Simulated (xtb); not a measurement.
xtb input (GFN2-xTB):

```bash
xtb mol.xyz --gfn 2 --ohess tight --chrg 1 --uhf 1
```
mol.xyz:
```
2

Si     0.01454658     0.01899136     0.73922870
O     -0.01090978     0.00950120    -0.74705792
```

Output:

```
-----------------------------------------------------------
     |                   =====================                   |
     |                           x T B                           |
     |                   =====================                   |
     |                         S. Grimme                         |
     |          Mulliken Center for Theoretical Chemistry        |
     |                    University of Bonn                     |
      -----------------------------------------------------------

   xtb is free software: you can redistribute it and/or modify it under
   the terms of the GNU Lesser General Public License as published by
   the Free Software Foundation, either version 3 of the License, or
   (at your option) any later version.

   xtb is distributed in the hope that it will be useful,
   but WITHOUT ANY WARRANTY; without even the implied warranty of
   MERCHANTABILITY or FITNESS FOR A PARTICULAR PURPOSE.  See the
   GNU Lesser General Public License for more details.

   Cite this work as:
   * C. Bannwarth, E. Caldeweyher, S. Ehlert, A. Hansen, P. Pracht,
     J. Seibert, S. Spicher, S. Grimme, WIREs Comput. Mol. Sci., 2020, 11,
     e01493. DOI: 10.1002/wcms.1493

   for GFN2-xTB:
   * C. Bannwarth, S. Ehlert and S. Grimme., J. Chem. Theory Comput., 2019,
     15, 1652-1671. DOI: 10.1021/acs.jctc.8b01176
   for GFN1-xTB:
   * S. Grimme, C. Bannwarth, P. Shushkov, J. Chem. Theory Comput., 2017,
     13, 1989-2009. DOI: 10.1021/acs.jctc.7b00118
   for GFN0-xTB:
   * P. Pracht, E. Caldeweyher, S. Ehlert, S. Grimme, ChemRxiv, 2019, preprint.
     DOI: 10.26434/chemrxiv.8326202.v1
   for GFN-FF:
   * S. Spicher and S. Grimme, Angew. Chem. Int. Ed., 2020, 59, 15665-15673.
     DOI: 10.1002/anie.202004239

   for ALPB and GBSA implicit solvation:
   * S. Ehlert, M. Stahn, S. Spicher, S. Grimme, J. Chem. Theory Comput.,
     2021, 17, 4250-4261. DOI: 10.1021/acs.jctc.1c00471

   for ddCOSMO and CPCM-X implicit solvation:
   * M. Stahn, S. Ehlert, S. Grimme, J. Phys. Chem. A,
     2023, XX, XXXX-XXXX. DOI: 10.1021/acs.jpca.3c04382

   for DFT-D4:
   * E. Caldeweyher, C. Bannwarth and S. Grimme, J. Chem. Phys., 2017,
     147, 034112. DOI: 10.1063/1.4993215
   * E. Caldeweyher, S. Ehlert, A. Hansen, H. Neugebauer, S. Spicher,
     C. Bannwarth and S. Grimme, J. Chem. Phys., 2019, 150, 154122.
     DOI: 10.1063/1.5090222
   * E. Caldeweyher, J.-M. Mewes, S. Ehlert and S. Grimme, Phys. Chem. Chem. Phys.
     2020, 22, 8499-8512. DOI: 10.1039/D0CP00502A

   for sTDA-xTB:
   * S. Grimme and C. Bannwarth, J. Chem. Phys., 2016, 145, 054103.
     DOI: 10.1063/1.4959605

   in the mass-spec context:
   * V. Asgeirsson, C. Bauer and S. Grimme, Chem. Sci., 2017, 8, 4879.
[...]
Topologies differ in total number of bonds
Writing topology from bond orders to xtbtopo.mol

molecular dipole:
                 x           y           z       tot (Debye)
 q only:        0.022       0.034       1.093
   full:        0.040       0.041       2.154       5.476
molecular quadrupole (traceless):
                xx          xy          yy          xz          yz          zz
 q only:       -0.977       0.001      -0.976       0.056       0.063       1.953
  q+dip:       -2.439       0.003      -2.439       0.137       0.134       4.878
   full:       -0.841       0.002      -0.840       0.055       0.103       1.681
Molecule has the following symmetry elements: (Cinf) (sigma)
It seems to be the Cinfv point group

           -------------------------------------------------
          |                Geometry Summary                 |
           -------------------------------------------------

      molecular mass/u    :       44.0849036
   center of mass at/Å    :        0.0053066       0.0155467       0.1997013
  moments of inertia/u·Å² :       -0.1091522E-17   0.2249741E+02   0.2249741E+02
rotational constants/cm⁻¹ :       -0.1544415E+20   0.7493144E+00   0.7493144E+00

 * 1 selected distances

     #   Z          #   Z                                           value/Å
     0   0          0   0                                         0.0000000 (max)

 * 0 distinct bonds (by element types)

   Z      Z             #   av. dist./Å        max./Å        min./Å

           -------------------------------------------------
          |               Frequency Printout                |
           -------------------------------------------------
 vibrational frequencies (cm⁻¹)
eigval :        0.00     0.00     0.00     0.00     0.00  1464.77
 reduced masses (amu)
   1: 20.39   2: 20.39   3: 23.70   4: 23.70   5: 23.70   6: 20.39
 IR intensities (km·mol⁻¹)
   1: 38.29   2: 38.29   3: 22.11   4: 22.11   5: 22.11   6: 13.70
 Raman intensities (Ä⁴*amu⁻¹)
   1:  0.00   2:  0.00   3:  0.00   4:  0.00   5:  0.00   6:  0.00
 output can be read by thermo (or use thermo option).
 writing <g98.out> molden fake output.
 recommended (thermochemical) frequency scaling factor: 1.0
           -------------------------------------------------
          |             Thermodynamic Functions             |
           -------------------------------------------------

cin symmetry found (for desy threshold:  0.10E+00) used in thermo

          ...................................................
          :                      SETUP                      :
          :.................................................:
          :  # frequencies                           1      :
          :  # imaginary freq.                       0      :
          :  linear?                              true      :
          :  only rotor calc.                    false      :
          :  symmetry                              cin      :
          :  rotational number                       1      :
          :  scaling factor                  1.0000000      :
          :  rotor cutoff                   50.0000000 cm⁻¹ :
          :  imag. cutoff                  -20.0000000 cm⁻¹ :
          :.................................................:

    mode    ω/cm⁻¹     T·S(HO)/kcal·mol⁻¹    T·S(FR)/kcal·mol⁻¹   T·S(vib)
   ------------------------------------------------------------------------
   ------------------------------------------------------------------------

   temp. (K)  partition function   enthalpy   heat capacity  entropy
                                   cal/mol     cal/K/mol   cal/K/mol   J/K/mol
 298.15  VIB   1.00                    3.569      0.085      0.014
         ROT   277.                  592.502      1.987     13.160
         INT   277.                  596.071      2.072     13.174
         TR   0.283E+27             1481.254      4.968     37.260
         TOT                        2077.3247     7.0401    50.4338   211.0149

       T/K    H(0)-H(T)+PV         H(T)/Eh          T*S/Eh         G(T)/Eh
   ------------------------------------------------------------------------
    298.15    0.331043E-02    0.664742E-02    0.239627E-01   -0.173153E-01
   ------------------------------------------------------------------------

         :::::::::::::::::::::::::::::::::::::::::::::::::::::
         ::                  THERMODYNAMIC                  ::
         :::::::::::::::::::::::::::::::::::::::::::::::::::::
         :: total free energy          -5.252382623959 Eh   ::
         ::.................................................::
         :: total energy               -5.235067336371 Eh   ::
         :: zero point energy           0.003336993844 Eh   ::
         :: G(RRHO) w/o ZPVE           -0.020652281431 Eh   ::
Note: The following floating-point exceptions are signalling: IEEE_DENORMAL
normal termination of xtb
         :: G(RRHO) contrib.           -0.017315287587 Eh   ::
         :::::::::::::::::::::::::::::::::::::::::::::::::::::

optimized geometry written to: xtbopt.xyz

           -------------------------------------------------
          | TOTAL ENERGY               -5.235067336371 Eh   |
          | TOTAL ENTHALPY             -5.228419914965 Eh   |
          | TOTAL FREE ENERGY          -5.252382623959 Eh   |
          | GRADIENT NORM               0.000000363671 Eh/α |
          | HOMO-LUMO GAP               4.268097116123 eV   |
           -------------------------------------------------

------------------------------------------------------------------------
------------------------------------------------------------------------
 total:
 SCF:
 ANC optimizer:
 analytical hessian:
```
